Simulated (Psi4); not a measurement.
**C3H6S (thietane): a chain of runs**

We compute a geometry optimisation (B3LYP-D3(BJ)/pcseg-1), then the harmonic vibrations, then the excited states (TDA-B3LYP/pcseg-1) of C3H6S (thietane). 

The results are computed with Psi4 1.11.

**The experiment to reproduce.**

NIST CCCBDB quotes, for the gas: dipole moment 1.85 D.

How close the calculation comes is told below.

## 1. The structure to begin with

The species is C3H6S (10 atoms), meant as a singlet with charge 0. SMILES: `C1CSC1`. All atoms were displaced at random from a relaxed shape. The run starts from this shape.

Bond lengths: C1–C2 1.647 Å, C2–S3 1.867 Å, C1–C4 1.513 Å, S3–C4 1.843 Å, C1–H5 0.939 Å, C1–H6 1.226 Å, C2–H7 1.212 Å, C2–H8 1.032 Å, C4–H9 1.149 Å, C4–H10 1.077 Å. Some angles: C1–C2–S3 93.5°, C2–C1–C4 91.2°, C2–S3–C4 75.1°, C1–C4–S3 99.1°, C1–C2–H7 108.0°, C1–C2–H8 125.4°, S3–C2–H7 102.6°, S3–C2–H8 110.8°, C2–C1–H5 111.1°, C2–C1–H6 95.2°.

## 2. A structure relaxation at B3LYP-D3(BJ)/pcseg-1 (density fitting) (run 1)

File c3h6s.in:

```
memory 1.6 GB

molecule m {
  C     -0.498769     0.530896    -0.382677
  C     -0.311040    -1.103299    -0.293139
  S      1.013969    -0.992867     1.017165
  C      0.705274     0.750738     0.507524
  H     -0.766173     0.794314    -1.243552
  H     -1.514593     0.562854     0.302606
  H      0.310855    -1.462096    -1.269674
  H     -1.044712    -1.774761    -0.016094
  H      0.629096     1.531147     1.347263
  H      1.552119     1.014330    -0.104218
  symmetry c1
}

set {
  basis        pcseg-1
  reference    rks
  geom_maxiter 60
}

E, wfn = opt('b3lyp-d3(bj)', return_wfn=True)
```

The run is started by

```sh
$ psi4 c3h6s.in c3h6s.out -n 1
```

c3h6s.out:

```text
[...]
  Running in c1 symmetry.
[...]
  Nuclear repulsion =  162.209145885863393
[...]
  Multiplicity = 1
[...]
  Nalpha       = 20
  Nbeta        = 20
[...]
    Number of basis functions: 90
[...]
   @DF-RKS iter   1:  -515.64547858232140    4.38564e-02   9.07086e-03 ADIIS/DIIS
[...]
   @DF-RKS iter   7:  -516.08917204396391   -1.02318e-12   4.61827e-09 DIIS
[...]
  @DF-RKS Final Energy:  -516.08917204396391
   => Energetics <=
    Nuclear Repulsion Energy =            163.3338496682763150
    One-Electron Energy =               -1031.7777154250695730
    Two-Electron Energy =                 388.0598309643579000
    DFT Exchange-Correlation Energy =     -35.6914664878435488
    Empirical Dispersion Energy =          -0.0136707636850580
    VV10 Nonlocal Energy =                  0.0000000000000000
    Total Energy =                       -516.0891720439639130
[...]
 Multipole Moments:
 ------------------------------------------------------------------------------------
     Multipole            Electronic (a.u.)      Nuclear  (a.u.)        Total (a.u.)
 ------------------------------------------------------------------------------------
 L = 1.  Multiply by 2.5417464519 to convert [e a0] to [Debye]
 Dipole X            :          2.6083742           -3.0343198           -0.4259456
 Dipole Y            :         -2.5626527            2.9949631            0.4323104
 Dipole Z            :          2.9190284           -3.4281331           -0.5091047
 Magnitude           :                                                    0.7921550
[...]
  -Total Gradient:
     Atom            X                  Y                   Z
    ------   -----------------  -----------------  -----------------
       1       -0.000028007385    -0.000077781612    -0.000075369923
       2        0.000005775168     0.000053057825     0.000007883384
       3       -0.000033805297    -0.000017214789     0.000027691537
       4        0.000027304915     0.000116489223     0.000065334843
       5        0.000010995524     0.000004247564    -0.000027910741
       6        0.000021520616    -0.000038483696     0.000035030846
       7       -0.000028139783     0.000042747043     0.000007546776
       8        0.000012056489     0.000002481956     0.000011994931
       9       -0.000002336104    -0.000053753342    -0.000022709039
      10        0.000007259722    -0.000032704004    -0.000018295132
[...]
```

On the terminal:

```text
Optimizer: Optimization complete!
```

Run time: 44 s. Hardware: 1 thread of Intel Xeon 6975P-C (Granite Rapids), shared host; peak memory 0.8 GiB.

The path in brief:

| step | energy from the first frame kept (eV) | largest force (eV/Å) |
| --- | --- | --- |
| 0 | 0.0000 | 12.9832 |
| 1 | -1.4325 | 4.6320 |
| 2 | -1.7458 | 0.9931 |
| 3 | -1.7766 | 0.2827 |
| 4 | -1.7804 | 0.0889 |
| 5 | -1.7809 | 0.0756 |
| 6 | -1.7811 | 0.0147 |
| 7 | -1.7811 | 0.0070 |

After the run. Bond lengths: C1–C2 1.540 Å, C2–S3 1.861 Å, C1–C4 1.540 Å, S3–C4 1.861 Å, C1–H5 1.098 Å, C1–H6 1.096 Å, C2–H7 1.097 Å, C2–H8 1.095 Å, C4–H9 1.095 Å, C4–H10 1.097 Å. Some angles: C1–C2–S3 91.4°, C2–C1–C4 96.5°, C2–S3–C4 76.2°, C1–C4–S3 91.3°, C1–C2–H7 113.6°, C1–C2–H8 116.7°, S3–C2–H7 110.8°, S3–C2–H8 114.1°, C2–C1–H5 115.4°, C2–C1–H6 110.5°.

## 3. The harmonic vibrations at B3LYP-D3(BJ)/pcseg-1 (density fitting) (run 2)

File c3h6s.inp:

```
memory 1.6 GB

molecule {
  C     -1.02031605     0.73996573    -0.58003632
  C     -0.46809083    -2.11602461    -0.64822897
  S      1.88012254    -1.80916521     1.95243669
  C      1.38070383     1.50265919     0.87702000
  H     -1.26328191     1.64478927    -2.43245358
  H     -2.71147542     1.12629000     0.55315307
  H      0.44812209    -2.74343825    -2.39796797
  H     -2.04980482    -3.37797049    -0.21536642
  H      1.13938580     2.86453946     2.41588635
  H      2.93455570     2.12108718    -0.34694805
  units bohr
}

set basis pcseg-1
set reference rks
set t 298.15
set rotational_symmetry_number 1

frequency('b3lyp-d3(bj)')
print_variables()
```

The run is started by

```sh
$ psi4 -n 1 c3h6s.inp c3h6s.out
```

c3h6s.out:

```text
[...]
  Running in c1 symmetry.
[...]
  Nuclear repulsion =  163.333845206173066
[...]
  Multiplicity = 1
[...]
  Nalpha       = 20
  Nbeta        = 20
[...]
    Number of basis functions: 90
[...]
   @DF-RKS iter   1:  -515.70019311453245    7.95615e-02   9.27595e-03 ADIIS/DIIS
[...]
   @DF-RKS iter  11:  -516.08916965037713   -1.86446e-11   7.45022e-09 DIIS
[...]
  @DF-RKS Final Energy:  -516.08916965037713
   => Energetics <=
    Nuclear Repulsion Energy =            163.3241099573318138
    One-Electron Energy =               -1031.7591071108981851
    Two-Electron Energy =                 388.0502679443632701
    DFT Exchange-Correlation Energy =     -35.6907701737552472
    Empirical Dispersion Energy =          -0.0136702674187486
    VV10 Nonlocal Energy =                  0.0000000000000000
    Total Energy =                       -516.0891696503771300
[...]
  -Total Gradient:
     Atom            X                  Y                   Z
    ------   -----------------  -----------------  -----------------
       1        0.000038193366    -0.000081764530    -0.000141944191
       2        0.000001951807     0.000053255735     0.000007943412
       3       -0.000049063839    -0.000008284151     0.000067744339
       4       -0.000319322976    -0.000492322876    -0.000132401162
       5        0.000005510552     0.000000054703    -0.000034761160
       6        0.000034750673    -0.000031907544     0.000042278406
       7       -0.000027690876     0.000042554016     0.000009235550
       8        0.000012063782     0.000003018813     0.000012971055
       9       -0.000170078905     0.000429861925     0.000770306037
      10        0.000466188463     0.000084642123    -0.000590187614
[...]
  ==> Harmonic Vibrational Analysis <==
[...]
  Freq [cm^-1]                 149.0782            537.1395            667.9613
[...]
  IR activ [km/mol]             1.5037              3.3413              1.6432
[...]
  Freq [cm^-1]                 704.2361            827.0910            852.9484
[...]
  IR activ [km/mol]             3.6126              0.0058              3.1553
[...]
  Freq [cm^-1]                1250.7102           1254.2793           1314.6419
[...]
  IR activ [km/mol]            10.0701              2.6439              1.8687
[...]
  Freq [cm^-1]                1473.6818           1476.8292           1505.4523
[...]
  IR activ [km/mol]             5.1102              0.3317              0.3650
[...]
  Freq [cm^-1]                3051.4529           3068.0213           3069.3704
[...]
  IR activ [km/mol]            34.9399             59.3035             19.6923
[...]
  Freq [cm^-1]                3104.2812           3132.0323           3136.1971
[...]
```

The script printed:

```text
Warning: used thermodynamics relations inappropriate for low-frequency modes: ['149.0782' '537.1395']
```

Wall time 5.3 min (1 thread of Intel Xeon 6975P-C (Granite Rapids), shared host); peak memory 0.79 GiB.

## 4. The vertical excitations at TDA-B3LYP/pcseg-1 (density fitting, save jk yes) (run 3)

File input.dat:

```
memory 1600 mb

molecule {
  0 1
  C
  C 1 1.539741
  S 2 1.8613 1 91.36058
  C 1 1.540043 2 96.45303 3 17.67257
  H 1 1.098497 2 115.41267 3 139.80228
  H 1 1.096481 5 108.13342 2 -124.34553
  H 2 1.096646 1 113.63203 6 149.3975
  H 2 1.094987 7 109.26482 1 132.19646
  H 4 1.094906 1 116.65646 6 -20.87889
  H 4 1.096688 9 109.28607 1 130.6271
  units angstrom
}

set basis pcseg-1
set save_jk true

from psi4.driver.procrouting.response.scf_response import tdscf_excitations
result, w = energy("b3lyp", return_wfn=True)
states = tdscf_excitations(w, states=4, tda=True)
```

The run is started by

```sh
$ psi4 input.dat output.dat -n 1
```

output.dat:

```text
[...]
  Running in c1 symmetry.
[...]
  Nuclear repulsion =  163.333830801666807
[...]
  Multiplicity = 1
[...]
  Nalpha       = 20
  Nbeta        = 20
[...]
    Number of basis functions: 90
[...]
   @DF-RKS iter   1:  -515.68652246506645    7.95606e-02   9.27595e-03 DIIS/ADIIS
[...]
   @DF-RKS iter   8:  -516.07550128013213   -2.41824e-07   4.41457e-07 DIIS
[...]
    Orbital Energies [Eh]
    ---------------------
    Doubly Occupied:
       1A    -88.833076     2A    -10.207383     3A    -10.207350
       4A    -10.193081     5A     -7.918944     6A     -5.887755
       7A     -5.885107     8A     -5.877045     9A     -0.854317
      10A     -0.685886    11A     -0.677213    12A     -0.559926
      13A     -0.487987    14A     -0.464517    15A     -0.414239
      16A     -0.388822    17A     -0.363582    18A     -0.341863
      19A     -0.298683    20A     -0.224885
[...]
  @DF-RKS Final Energy:  -516.07550128013213
   => Energetics <=
    Nuclear Repulsion Energy =            163.3338308016668066
    One-Electron Energy =               -1031.7774945253554506
    Two-Electron Energy =                 388.0596162544062508
    DFT Exchange-Correlation Energy =     -35.6914538108497652
    Empirical Dispersion Energy =           0.0000000000000000
    VV10 Nonlocal Energy =                  0.0000000000000000
    Total Energy =                       -516.0755012801321300
[...]
 Multipole Moments:
 ------------------------------------------------------------------------------------
     Multipole            Electronic (a.u.)      Nuclear  (a.u.)        Total (a.u.)
 ------------------------------------------------------------------------------------
 L = 1.  Multiply by 2.5417464519 to convert [e a0] to [Debye]
 Dipole X            :          0.4733251           -0.5745554           -0.1012303
 Dipole Y            :         -3.6072468            4.2187779            0.6115310
 Dipole Z            :          2.9419942           -3.4352296           -0.4932354
 Magnitude           :                                                    0.7921483
[...]
**********                               WARNING                                **********
**********       The names of excited state variables changed between 1.5       **********
[...]
                                    Excitation Energy         Total Energy        Oscillator Strength             Rotatory Strength
[...]
Excited State    1 (1 A):   0.16635 au   273.90 nm f = 0.0001
[...]
Excited State    2 (1 A):   0.22741 au   200.36 nm f = 0.0052
[...]
Excited State    3 (1 A):   0.23843 au   191.10 nm f = 0.0018
[...]
Excited State    4 (1 A):   0.25075 au   181.71 nm f = 0.0324
[...]
```

Run time: 14 s. Hardware: 1 thread of Intel Xeon 6975P-C (Granite Rapids), shared host; peak memory 0.74 GiB.

The roots found:

| excited state | energy (eV) | strength | label |
| --- | --- | --- | --- |
| 1 | 4.527 | 0.0001 | A 1 |
| 2 | 6.188 | 0.0052 | A 1 |
| 3 | 6.488 | 0.0018 | A 1 |
| 4 | 6.823 | 0.0324 | A 1 |

## 5. Results

```
                                                                              quantity             value
                                  run 1, B3LYP-D3(BJ)/pcseg-1: total energy at the end     -516.08917 Eh
                                            run 1, B3LYP-D3(BJ)/pcseg-1: dipole moment            2.01 D
                                              run 1, B3LYP-D3(BJ)/pcseg-1: HOMO energy          -6.12 eV
                                              run 1, B3LYP-D3(BJ)/pcseg-1: LUMO energy          -0.18 eV
                                            run 1, B3LYP-D3(BJ)/pcseg-1: HOMO–LUMO gap           5.94 eV
                                        run 1, B3LYP-D3(BJ)/pcseg-1: dispersion energy     -35.89 kJ/mol
                               run 2, B3LYP-D3(BJ)/pcseg-1: lowest harmonic wavenumber          149 cm⁻¹
                              run 2, B3LYP-D3(BJ)/pcseg-1: highest harmonic wavenumber         3136 cm⁻¹
                                        run 2, B3LYP-D3(BJ)/pcseg-1: zero-point energy      220.8 kJ/mol
run 2, B3LYP-D3(BJ)/pcseg-1: ideal-gas entropy at 298.15 K (symmetry number 1 as used)  68.2 cal/(mol K)
                           run 3, TDA-B3LYP/pcseg-1: ground-state or mean-field energy     -516.07550 Eh
                     run 3, TDA-B3LYP/pcseg-1: dipole moment (B3LYP Kohn–Sham density)            2.01 D
                      run 3, TDA-B3LYP/pcseg-1: HOMO energy (B3LYP Kohn–Sham orbitals)          -6.12 eV
                      run 3, TDA-B3LYP/pcseg-1: LUMO energy (B3LYP Kohn–Sham orbitals)          -0.18 eV
                    run 3, TDA-B3LYP/pcseg-1: HOMO–LUMO gap (B3LYP Kohn–Sham orbitals)           5.94 eV
                                    run 3, TDA-B3LYP/pcseg-1: lowest excitation energy           4.53 eV
```

What this shows: The optimisation (run 1, B3LYP-D3(BJ)/pcseg-1) took 8 steps and changed the energy by -1.781 eV. All 24 modes (run 2, B3LYP-D3(BJ)/pcseg-1) are real, so the shape is a minimum at this level. At B3LYP-D3(BJ)/pcseg-1: Experiment gives 1.85 D for the dipole moment (NIST CCCBDB), so the computed value is 0.16 D (9 %) too high. The brightest of the 4 transitions from the ground state lies at 6.82 eV (182 nm, f = 0.032); the lowest, at 4.53 eV, has f = 0.000. Roots above 6.1 eV lie over the negative of the HOMO energy, where those of Rydberg kind are poorly described; valence roots are less touched.
